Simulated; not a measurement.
According to HSE06 (plane waves, PAW), LiTaO$_{3}$ in the trigonal phase (R3c; Li on 6a, Ta on 6a, O on 18b) relaxes to a = 5.139 Å, c = 13.782 Å. Ta has 6 nearest neighbours from 1.91 Å (octahedral).

It is gapped at this level: 5.40 eV (smallest direct gap 5.43 eV). Gap from HSE06 with spin–orbit coupling: 5.29 eV (at the special points and the edges found without it).

The bulk modulus is 125 GPa. Bader charges are Li +0.90, Ta +3.10 to +3.11, O -1.34 e.

Measured, for comparison: gap (eV) 3.93 [experimental column, as cited; temperature not stated; as given in arXiv:1204.4024] against 5.40 (5.29 with spin–orbit coupling). The calculation is for a static lattice.

The cell was relaxed with HSE06 under the symmetry of its start. The run is not spin-polarised. The hybrid was solved on a coarse mesh, the path and, where they were found, the r²SCAN edge points; its band edges are the extreme levels among these. Spin–orbit coupling is left out wherever it is not named.

Potentials: the later of the program's two PAW sets.
